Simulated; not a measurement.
# AlH4+ (triplet): one geometry, many settings at distance Al1–H5 = 1.512 Å

What do other methods and options give for AlH4+ (triplet) at this geometry, and how long do they take?

Method: the settings change from run to run; program: unnamed code, Gaussian basis.

21 further runs of the same task are left out: 12 for a known fault of the program, 8 that didn't finish, 1 set aside as unsound or not needed.

## (1) The geometry

The geometry derives from a PBE0/def2-TZVP stationary point (not a proven minimum). One bond is set to the value named and the two fragments are kept rigid.

5 atoms, charge 1, spin multiplicity 3.

Atoms are counted from 1 here; the program's logs count them from 0.

Bond lengths: Al1–H2 1.663 Å, Al1–H3 1.663 Å, Al1–H4 1.663 Å, Al1–H5 1.512 Å. Angles: H2–Al1–H3 135.7°, H2–Al1–H4 64.5°, H2–Al1–H5 135.7°, H3–Al1–H4 135.7°, H3–Al1–H5 64.5°, H4–Al1–H5 135.7°.

Geometry (Å):

```xyz
5
charge 1, multiplicity 3
Al    0.00187   -0.00416   -0.00184
H     0.62306    1.40627    0.62408
H    -0.62308   -1.41158    0.62709
H    -0.62802    1.39936   -0.63454
H     0.57786   -1.28266   -0.56736
```

## (2) CCSD on ROHF/6-31G*

The input, in.yaml:

```yaml
crystal:
  periodic: [false, false, false]
  atoms:
    - {symbol: Al, position_ang: [0.001875, -0.004161, -0.001841]}
    - {symbol: H, position_ang: [0.623055, 1.406268, 0.624076]}
    - {symbol: H, position_ang: [-0.623079, -1.411577, 0.627094]}
    - {symbol: H, position_ang: [-0.628020, 1.399360, -0.634539]}
    - {symbol: H, position_ang: [0.577863, -1.282664, -0.567361]}
basis:
  gaussian: {orbitals: "6-31G*"}
total_charge: 1
magnetization: {spin_polarized: false, initial_magnetization: 2}
correlation: {method: ccsd, electrons: outside_noble_gas}
scf: {lower_state_search: off}
output: {forces: true}
```

On the command line:

```sh
dft run in.yaml --threads 1 --pin off --events-out ev --progress --plain --max-ram 2393MiB
```

The program printed (excerpt; [...] marks lines left out):

```text
Functional definition: HF
  name "HF"
  cite "Fock, Z. Phys. 61, 126 (1930) doi:10.1007/BF01340294"
  parent pbe
[...]
293 factors; integrals over basis functions are off by at most 5.6e-4 eV
[...]
mean field -6632.23434989 eV, -243.7301168685 hartree, gradient 9.8e-6 eV, S^2 2.000000; 0 other end points of the search recorded, 0 dependent functions left out
5 core orbitals not correlated: weight in the atoms' cores, before any rotation towards them, 1.000 or more for the frozen orbitals, at most 0.000 for the correlated occupied ones
reference -6632.23434989 eV, -243.7301168685 hartree; 4, 2 occupied and 18, 20 virtual orbitals, 293 factors
second order -1.37274873 eV of doubles, -0.14815291 eV of singles
cycle   1  -1.90053745 eV  change   -3.8e-1 eV  update   5.7e-2
[...]
cycle  12  -2.11725140 eV  change    1.2e-6 eV  update   1.0e-6
[...]
Total energy: -6634.35160129 eV, -243.8079244222 hartree
Atom 0 at     0.001875    -0.004161    -0.001841 Å, force    -0.442453     1.812986     0.429851 eV/Å
Atom 1 at     0.623055     1.406268     0.624076 Å, force     0.136809     0.039333     0.220576 eV/Å
Atom 2 at    -0.623079    -1.411577     0.627094 Å, force    -0.331832    -0.285249     0.331409 eV/Å
Atom 3 at    -0.628020     1.399360    -0.634539 Å, force    -0.219961     0.037363    -0.138344 eV/Å
Atom 4 at     0.577863    -1.282664    -0.567361 Å, force     0.857436    -1.604432    -0.843493 eV/Å
Dipole moment:    -0.043165    -0.013213     0.042979 e Å
Checks for a lower state left out: starts, cluster_reference, orbital_swaps, neighbouring_geometries, increment
```

Wall time 0.51 s (1 thread of Arm Neoverse V1, shared host).

From the report: correlation -2.1173 eV; T1 0.029; largest double amplitude 0.05.

## (3) BCCD on UHF/6-31++G**

Edit in.yaml of step 2 so:

```diff
@@ -9,7 +9,6 @@
 basis:
-  gaussian: {orbitals: "6-31G*"}
+  gaussian: {orbitals: "6-31++G**"}
 total_charge: 1
-magnetization: {spin_polarized: false, initial_magnetization: 2}
-correlation: {method: ccsd, electrons: outside_noble_gas}
-scf: {lower_state_search: off}
-output: {forces: true}
+magnetization: {spin_polarized: true, initial_magnetization: 2}
+correlation: {method: bccd, electrons: all, diis_vectors: 1}
+scf: {omitted_lower_state_checks: [cluster_reference]}
```

Same command.

The program printed (excerpt; [...] marks lines left out):

```text
Functional definition: HF
  name "HF"
  cite "Fock, Z. Phys. 61, 126 (1930) doi:10.1007/BF01340294"
  parent pbe
[...]
405 factors; integrals over basis functions are off by at most 1.2e-3 eV
[...]
mean field -6632.67636445 eV, -243.7463606041 hartree, gradient 7.1e-6 eV, S^2 2.032384; 0 other end points of the search recorded, 0 dependent functions left out
reference -6632.67636445 eV, -243.7463606041 hartree; 9, 7 occupied and 38, 40 virtual orbitals, 405 factors
second order -1.95611618 eV of doubles, -0.00000000 eV of singles
cycle   1  -2.33409962 eV  change   -3.8e-1 eV  update   5.5e-2
[...]
cycle  14  -2.55681023 eV  change    1.8e-6 eV  update   1.6e-5
Total energy: -6635.23317468 eV, -243.8403216468 hartree
Checks for a lower state left out: cluster_reference
```

Wall time 1.6 s (1 thread of Arm Neoverse V1, shared host).

From the report: ⟨S²⟩ of the determinant 2.032 (pure triplet: 2.00); correlation -2.5568 eV; largest double amplitude 0.04.

## (4) HF/def2-mTZVP

Edit in.yaml of step 3 so:

```diff
@@ -9,6 +9,6 @@
 basis:
-  gaussian: {orbitals: "6-31++G**"}
+  gaussian: {orbitals: def2-mTZVP}
 total_charge: 1
-magnetization: {spin_polarized: true, initial_magnetization: 2}
-correlation: {method: bccd, electrons: all, diis_vectors: 1}
-scf: {omitted_lower_state_checks: [cluster_reference]}
+magnetization: {spin_polarized: false, initial_magnetization: 2}
+hamiltonian: {xc: hf}
+output: {forces: true, orbitals: {seedname: orbitals}}
```

Same command.

The program printed (excerpt; [...] marks lines left out):

```text
Functional definition: HF
  name "HF"
  cite "Fock, Z. Phys. 61, 126 (1930) doi:10.1007/BF01340294"
  parent pbe
[...]
340 factors; integrals over basis functions are off by at most 5.7e-4 eV
[...]
mean field -6632.60806799 eV, -243.7438507556 hartree, gradient 1.5e-5 eV, S^2 2.000000; 0 other end points of the search recorded, 0 dependent functions left out
[...]
reference -6632.60806799 eV, -243.7438507556 hartree; 9, 7 occupied and 25, 27 virtual orbitals, 340 factors
Total energy: -6632.60806799 eV, -243.7438507556 hartree
Atom 0 at     0.001875    -0.004161    -0.001841 Å, force    -0.124187     1.866759     0.113198 eV/Å
Atom 1 at     0.623055     1.406268     0.624076 Å, force    -0.136073    -0.079085     0.012155 eV/Å
Atom 2 at    -0.623079    -1.411577     0.627094 Å, force    -0.281603    -0.384917     0.282028 eV/Å
Atom 3 at    -0.628020     1.399360    -0.634539 Å, force    -0.012541    -0.078403     0.136432 eV/Å
Atom 4 at     0.577863    -1.282664    -0.567361 Å, force     0.554404    -1.324354    -0.543814 eV/Å
Dipole moment:    -0.091361    -0.014366     0.090892 e Å
```

Run time: 0.18 s. Hardware: 1 thread of Arm Neoverse V1, shared host.

## (5) HF/cc-pVDZ

Edit in.yaml of step 4 so:

```diff
@@ -9,3 +9,3 @@
 basis:
-  gaussian: {orbitals: def2-mTZVP}
+  gaussian: {orbitals: cc-pVDZ}
 total_charge: 1
@@ -13,2 +13,2 @@
 hamiltonian: {xc: hf}
-output: {forces: true, orbitals: {seedname: orbitals}}
+output: {orbitals: {seedname: orbitals}}
```

The command is unchanged.

The program printed:

```text
Functional definition: HF
  name "HF"
  cite "Fock, Z. Phys. 61, 126 (1930) doi:10.1007/BF01340294"
  parent pbe
  exchange = exact_x
  correlation = 0
353 factors; integrals over basis functions are off by at most 1.2e-3 eV
mean field evaluation 1: about -6632.2448 eV, gradient 7.6e0 eV
mean field evaluation 2: about -6632.2469 eV, gradient 7.6e0 eV
mean field evaluation 4: about -6632.7333 eV, gradient 4.0e-1 eV
mean field evaluation 8: about -6632.7413 eV, gradient 2.5e-2 eV
mean field -6632.74135141 eV, -243.7487488307 hartree, gradient 3.3e-5 eV, S^2 2.000000; 0 other end points of the search recorded, 0 dependent functions left out
reference -6632.74135141 eV, -243.7487488307 hartree; 9, 7 occupied and 29, 31 virtual orbitals, 353 factors
Total energy: -6632.74135141 eV, -243.7487488307 hartree
```

Run time: 0.18 s. Hardware: 1 thread of Arm Neoverse V1, shared host.

## (6) MRCISD+Q(relaxed)(4,3)/STO-3G

Edit in.yaml of step 5 so:

```diff
@@ -9,6 +9,5 @@
 basis:
-  gaussian: {orbitals: cc-pVDZ}
+  gaussian: {orbitals: STO-3G}
 total_charge: 1
 magnetization: {spin_polarized: false, initial_magnetization: 2}
-hamiltonian: {xc: hf}
-output: {orbitals: {seedname: orbitals}}
+correlation: {method: fic_mrcisd_q_relaxed, electrons: valence, active_space: {window: {electrons: 4, orbitals: 3}}}
```

Launched as before.

The program printed (excerpt; [...] marks lines left out):

```text
Functional definition: HF
  name "HF"
  cite "Fock, Z. Phys. 61, 126 (1930) doi:10.1007/BF01340294"
  parent pbe
[...]
143 factors; integrals over basis functions are off by at most 1.7e-5 eV
[...]
mean field -6554.44317338 eV, -240.8713438605 hartree, gradient 2.1e-6 eV, S^2 2.000000; 0 other end points of the search recorded, 0 dependent functions left out
reference -6554.44317338 eV, -240.8713438605 hartree; 9, 7 occupied and 4, 6 virtual orbitals, 143 factors
state -6554.44317338 eV, -240.8713438605 hartree
contracted CI cycle   1: correlation 0.00000000 eV, 0.0000000000 hartree, residual 7.05e0 eV
contracted CI cycle   2: correlation -1.70681623 eV, -0.0627243396 hartree, residual 1.45e0 eV
contracted CI cycle   3: correlation -1.78073233 eV, -0.0654407062 hartree, residual 3.93e-1 eV
contracted CI cycle   4: correlation -1.78694869 eV, -0.0656691530 hartree, residual 1.42e-1 eV
contracted CI cycle   5: correlation -1.78772104 eV, -0.0656975363 hartree, residual 5.72e-2 eV
contracted CI cycle   6: correlation -1.78784041 eV, -0.0657019231 hartree, residual 1.98e-2 eV
contracted CI cycle   7: correlation -1.78785611 eV, -0.0657025003 hartree, residual 8.31e-3 eV
contracted CI cycle   8: correlation -1.78785880 eV, -0.0657025989 hartree, residual 3.07e-3 eV
contracted CI cycle   9: correlation -1.78785913 eV, -0.0657026111 hartree, residual 7.81e-4 eV
contracted CI cycle  10: correlation -1.78785915 eV, -0.0657026119 hartree, residual 2.17e-4 eV
state -6554.44317338 eV, -240.8713438605 hartree; corrected -6556.36409233 eV, -240.9419363300 hartree
WARN: 1 active orbitals are nearly empty or full. The corrections depend on them more than the energy does, and are more stable in an active space without them
Total energy: -6556.36409233 eV, -240.9419363300 hartree
```

Run time: 0.3 s. Hardware: 1 thread of Arm Neoverse V1, shared host.

From the report: 4 determinants; active occupations 2.00, 1.00, 1.00. The report marks this result as in doubt.

## (7) MP2 on ROHF/STO-3G

Edit in.yaml of step 6 so:

```diff
@@ -12,2 +12,3 @@
 magnetization: {spin_polarized: false, initial_magnetization: 2}
-correlation: {method: fic_mrcisd_q_relaxed, electrons: valence, active_space: {window: {electrons: 4, orbitals: 3}}}
+hamiltonian: {pseudopotentials: {relativity: scalar}}
+correlation: {method: mp2, electrons: valence}
```

Launched as before.

The program printed:

```text
Functional definition: HF
  name "HF"
  cite "Fock, Z. Phys. 61, 126 (1930) doi:10.1007/BF01340294"
  parent pbe
  exchange = exact_x
  correlation = 0
143 factors; integrals over basis functions are off by at most 1.7e-5 eV
mean field evaluation 1: about -6563.2257 eV, gradient 7.6e0 eV
mean field evaluation 2: about -6563.2417 eV, gradient 7.6e0 eV
mean field evaluation 4: about -6563.5151 eV, gradient 5.0e-1 eV
mean field evaluation 8: about -6563.5287 eV, gradient 5.5e-3 eV
mean field -6563.52869309 eV, -241.2052305514 hartree, gradient 2.1e-6 eV, S^2 2.000000; 0 other end points of the search recorded, 0 dependent functions left out
mean field evaluation 16: about -6563.7659 eV, gradient 2.4e0 eV
5 core orbitals not correlated: weight in the atoms' cores, before any rotation towards them, 0.999 or more for the frozen orbitals, at most 0.001 for the correlated occupied ones
reference -6563.52869309 eV, -241.2052305514 hartree; 4, 2 occupied and 4, 6 virtual orbitals, 143 factors
second order -0.95386790 eV of doubles, -0.16679044 eV of singles
Total energy: -6564.64935142 eV, -241.2464139857 hartree
Relativity: scalar
```

Wall time 0.09 s (1 thread of Arm Neoverse V1, shared host).

## (8) CCSD/6-31++G**

Edit in.yaml of step 7 so:

```diff
@@ -9,6 +9,7 @@
 basis:
-  gaussian: {orbitals: STO-3G}
+  gaussian: {orbitals: "6-31++G**"}
 total_charge: 1
-magnetization: {spin_polarized: false, initial_magnetization: 2}
-hamiltonian: {pseudopotentials: {relativity: scalar}}
-correlation: {method: mp2, electrons: valence}
+magnetization: {spin_polarized: true, initial_magnetization: 2}
+hamiltonian: {xc: {name: PBE0}}
+correlation: {method: ccsd, electrons: all}
+scf: {omitted_lower_state_checks: [cluster_reference]}
```

Same command.

The program printed (excerpt; [...] marks lines left out):

```text
Functional definition: PBE0
  name "PBE0"
  cite "Adamo & Barone, J. Chem. Phys. 110, 6158 (1999) doi:10.1063/1.478522"
  cite "Perdew, Burke & Ernzerhof, Phys. Rev. Lett. 77, 3865 (1996) doi:10.1103/PhysRevLett.77.3865"
  parent pbe
[...]
405 factors; integrals over basis functions are off by at most 1.2e-3 eV
[...]
mean field -6644.68296517 eV, -244.1875950423 hartree, gradient 3.8e-6 eV, S^2 2.008645; 0 other end points of the search recorded, 0 dependent functions left out
reference -6632.45941567 eV, -243.7383878835 hartree; 9, 7 occupied and 38, 40 virtual orbitals, 405 factors
second order -2.12953722 eV of doubles, -0.14517417 eV of singles
cycle   1  -2.59618329 eV  change   -3.2e-1 eV  update   4.8e-2
[...]
cycle   9  -2.77056573 eV  change    8.5e-6 eV  update   1.2e-5
Total energy: -6635.22998140 eV, -243.8402042961 hartree
Checks for a lower state left out: cluster_reference
```

It took 2 s on 1 thread of Arm Neoverse V1, shared host.

From the report: ⟨S²⟩ of the determinant 2.009 (pure triplet: 2.00); correlation -2.7706 eV; T1 0.009; largest double amplitude 0.04. The orbitals are Kohn-Sham ones, so correlation energy and T1 don't compare with those on Hartree-Fock orbitals.

## (9) BCCD(T)/6-31++G**

Edit in.yaml of step 8 so:

```diff
@@ -12,4 +12,4 @@
 magnetization: {spin_polarized: true, initial_magnetization: 2}
-hamiltonian: {xc: {name: PBE0}}
-correlation: {method: ccsd, electrons: all}
-scf: {omitted_lower_state_checks: [cluster_reference]}
+hamiltonian: {xc: {name: B3LYP}}
+correlation: {method: bccd_t, electrons: outside_noble_gas, diis_vectors: 4}
+accuracy: high
```

Same command.

The program printed (excerpt; [...] marks lines left out):

```text
Functional definition: B3LYP
  name "B3LYP"
  cite "Stephens, Devlin, Chabalowski & Frisch, J. Phys. Chem. 98, 11623 (1994) doi:10.1021/j100096a001"
  cite "Becke, Phys. Rev. A 38, 3098 (1988) doi:10.1103/PhysRevA.38.3098"
  cite "Lee, Yang & Parr, Phys. Rev. B 37, 785 (1988) doi:10.1103/PhysRevB.37.785"
  cite "Vosko, Wilk & Nusair, Can. J. Phys. 58, 1200 (1980) doi:10.1139/p80-159"
[...]
930 factors; integrals over basis functions are off by at most 3.7e-9 eV
[...]
mean field -6648.77639265 eV, -244.3380257276 hartree, gradient 7.4e-8 eV, S^2 2.008647; 0 other end points of the search recorded, 0 dependent functions left out
5 core orbitals not correlated: weight in the atoms' cores, before any rotation towards them, 1.000 or more for the frozen orbitals, at most 0.000 for the correlated occupied ones
reference -6632.42059781 eV, -243.7369613533 hartree; 4, 2 occupied and 38, 40 virtual orbitals, 930 factors
second order -1.83451998 eV of doubles, -0.12960251 eV of singles
cycle   1  -2.29191584 eV  change   -3.3e-1 eV  update   4.8e-2
[...]
cycle  25  -2.46981015 eV  change   6.1e-11 eV  update  4.1e-10
perturbative correction -0.04165915 eV, -0.0015309455 hartree
Total energy: -6634.93206711 eV, -243.8292561477 hartree
```

Run time: 4.9 s. Hardware: 1 thread of Arm Neoverse V1, shared host.

From the report: ⟨S²⟩ of the determinant 2.009 (pure triplet: 2.00); correlation -2.5115 eV; largest double amplitude 0.04.

## (10) BCCD/def2-SVPD

The input, in.yaml:

```yaml
crystal:
  periodic: [false, false, false]
  atoms:
    - {symbol: Al, position_ang: [0.001875, -0.004161, -0.001841]}
    - {symbol: H, position_ang: [0.623055, 1.406268, 0.624076]}
    - {symbol: H, position_ang: [-0.623079, -1.411577, 0.627094]}
    - {symbol: H, position_ang: [-0.628020, 1.399360, -0.634539]}
    - {symbol: H, position_ang: [0.577863, -1.282664, -0.567361]}
basis:
  gaussian: {orbitals: def2-SVPD}
total_charge: 1
magnetization: {spin_polarized: false, initial_magnetization: 2}
hamiltonian: {xc: {name: r2SCAN}}
correlation: {method: bccd, electrons: valence, diis_vectors: 12}
scf: {lower_state_search: off}
output: {forces: true}
```

Launched as before.

The program printed (excerpt; [...] marks lines left out):

```text
Functional definition: r2SCAN
  name "r2SCAN"
  cite "Furness, Kaplan, Ning, Perdew & Sun, J. Phys. Chem. Lett. 11, 8208 (2020) doi:10.1021/acs.jpclett.0c02405"
  cite "Furness, Kaplan, Ning, Perdew & Sun, J. Phys. Chem. Lett. 11, 9248 (2020) doi:10.1021/acs.jpclett.0c03077"
  parent r2scan
[...]
528 factors; integrals over basis functions are off by at most 1.7e-3 eV
[...]
mean field -6645.55649150 eV, -244.2196965426 hartree, gradient 8.7e-6 eV, S^2 2.000000; 0 other end points of the search recorded, 0 dependent functions left out
5 core orbitals not correlated: weight in the atoms' cores, before any rotation towards them, 1.000 or more for the frozen orbitals, at most 0.000 for the correlated occupied ones
reference -6630.62724570 eV, -243.6710568788 hartree; 4, 2 occupied and 47, 49 virtual orbitals, 528 factors
second order -2.10312824 eV of doubles, -0.26339289 eV of singles
cycle   1  -2.82392798 eV  change   -4.5e-1 eV  update   5.4e-2
[...]
cycle  12  -3.00485859 eV  change    8.1e-8 eV  update   1.1e-6
[...]
Total energy: -6633.63210429 eV, -243.7814833953 hartree
Atom 0 at     0.001875    -0.004161    -0.001841 Å, force    -0.427114     1.782624     0.414771 eV/Å
Atom 1 at     0.623055     1.406268     0.624076 Å, force    -0.035370     0.023756     0.043941 eV/Å
Atom 2 at    -0.623079    -1.411577     0.627094 Å, force    -0.138387    -0.259946     0.138984 eV/Å
Atom 3 at    -0.628020     1.399360    -0.634539 Å, force    -0.044283     0.023706     0.034974 eV/Å
Atom 4 at     0.577863    -1.282664    -0.567361 Å, force     0.645154    -1.570141    -0.632672 eV/Å
Dipole moment:    -0.043391    -0.009344     0.043182 e Å
Checks for a lower state left out: starts, cluster_reference, orbital_swaps, neighbouring_geometries, increment
```

Wall time 9 s (1 thread of Arm Neoverse V1, shared host); peak memory 0.26 GiB.

From the report: correlation -3.0049 eV; largest double amplitude 0.03.

## (11) All runs side by side

Where basis and cores are those of an earlier FCI/cc-pVDZ run (-6635.6076 eV), and the state is the same kind, the miss against it is given. † marks a result that the program doubts.

```
                                level         correlated  functions  energy (eV)  from FCI (meV)    time
                  CCSD on ROHF/6-31G*  outside noble gas         27   -6634.3516                  0.51 s
                BCCD on UHF/6-31++G**                all         47   -6635.2332                   1.6 s
                        HF/def2-mTZVP                            34   -6632.6081                  0.18 s
                           HF/cc-pVDZ                            38   -6632.7414          2866.3  0.18 s
      MRCISD+Q(relaxed)(4,3)/STO-3G †            valence         13   -6556.3641                   0.3 s
  MP2 on ROHF/STO-3G (relativity set)            valence         13   -6564.6494                  0.09 s
    CCSD/6-31++G** (on PBE0 orbitals)                all         47   -6635.2300                     2 s
BCCD(T)/6-31++G** (on B3LYP orbitals)  outside noble gas         47   -6634.9321                   4.9 s
  BCCD/def2-SVPD (on r2SCAN orbitals)            valence         56   -6633.6321                     9 s
```

## (12) What came out

| quantity | value |
| --- | --- |
| runs | 9 |
| quickest | MP2 on ROHF/STO-3G (relativity set), 0.09 s |
| slowest | BCCD/def2-SVPD (on r2SCAN orbitals), 9 s |

What this shows: Total energies in different bases, with other cores or another treatment of relativity can't be set against each other. BCCD/def2-SVPD (on r2SCAN orbitals) took 100 times as long as MP2 on ROHF/STO-3G (relativity set); the jobs differ in more than the method. Hartree-Fock, CASSCF and CASCI lack dynamic correlation by design.
